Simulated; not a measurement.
MgSe (rock salt, space group No. 225), PBE in a plane-wave PAW code, all energies at zero smearing, with the estimated change up to a 700 eV cutoff added, with one set of potentials and settings (totals compare only within such a set). Cell of 2 atoms (1 Mg, 1 Se): -7395.364 eV.

```csv
element,reference phase,E (eV/atom)
Mg,"P6_3/mmc, 2 atoms in the cell",-1923.8026
Se,"P3_121, 3 atoms in the cell",-5469.0798
```

Formation energy per atom, worked out: (-7395.364 − 1×(-1923.8026) − 1×(-5469.0798))/2 = -1.241 eV/atom (-120 kJ per mol of atoms), at 0 K, without zero-point energy or fitted corrections.

Measured, for comparison: ΔH_f (eV/atom) -1.52 [room temperature; 298 K; as given in Yubo Zhang, Daniil A. Kitchaev, Julia Yang et al., npj Computational Materials (2018), doi:10.1038/s41524-018-0065-z] against -1.24. The calculation is for a static lattice.

Space group Fm-3m (rock salt). Symmetry was held in the PBE relaxation. The volume moved by -28 % from the start of the relaxation. The references are the lowest solids computed at this level, not always the standard phases.

Potentials: the later of the program's two PAW sets.
